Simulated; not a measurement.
Problem. La2O3 (La2O3 or Ni2Al3 type, P-3m1) is relaxed with plane-wave PAW r²SCAN. What lattice parameters of the conventional cell result?

Solution. a = 3.935 Å, c = 6.126 Å.

Problem. Give the free coordinates with the occupied sites.

Solution. In one choice of origin and axes:

| atom | site | symmetry | x | y | z |
|---|---|---|---|---|---|
| La | 2d | 3m. | 0.3333 | 0.6667 | 0.2461 |
| O | 2d | 3m. | 0.6667 | 0.3333 | 0.3539 |
| O | 1a | -3m. | 0.0000 | 0.0000 | 0.0000 |

Problem. Is it a metal or does it have a gap at this level?

Solution. A gap of 4.23 eV, indirect.

Measured, for comparison: gap (eV) 5.50 [optical gap; temperature not stated; phase assumed; as given in arXiv:1208.0503] against 4.23 (no spin–orbit coupling); a (Å) 3.934 [room temperature; 300 K; as given in Juan A. Santana, Jaron T. Krogel, Paul R. C. Kent et al., The Journal of Chemical Physics (2016), arXiv:1608.06321] against 3.935; c (Å) 6.130 [temperature not stated; as given in arXiv:1107.4261] against 6.126. The calculation is for a static lattice.

The cell was relaxed with r²SCAN under the symmetry of its start. Spin–orbit coupling is left out wherever it is not named.

Potentials: the earlier of the program's two PAW sets. The files were generated under PBE; for other functionals the program regenerates the frozen cores, and for LDA and PBEsol the local potential too.
